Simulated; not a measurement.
We consider tetradymite Bi2Se3, described by LDA (plane waves, PAW).

Total energies, extrapolated to zero smearing (they compare only within this program, potentials and cutoff):

| system | energy (eV/atom) |
|---|---|
| tetradymite Bi2Se3, relaxed | -8064.6664 |
| rhombohedral A7 Bi | -12085.8620 |
| trigonal Se | -5383.2601 |

Problem. Work out the enthalpy of formation per atom.

Solution. ΔH_f ≈ ΔE = -8064.6664 − [2 × (-12085.8620) + 3 × (-5383.2601)]/5 = -0.366 eV/atom (0 K, no vibrations). The reference value is -0.291 ± 0.007 eV/atom (measured, 298 K, copied from a table, unchecked, no zero-point or thermal correction; as tabulated in Wang et al. (2021), doi:10.1038/s41598-021-94550-5), a difference of -0.075 eV/atom.

Spin–orbit coupling, which matters for such heavy atoms, is left out.

The PAW data were made under PBE.

Note: the cell comes from a level without a dispersion term, which matters for the spacing of layers, chains or molecules.
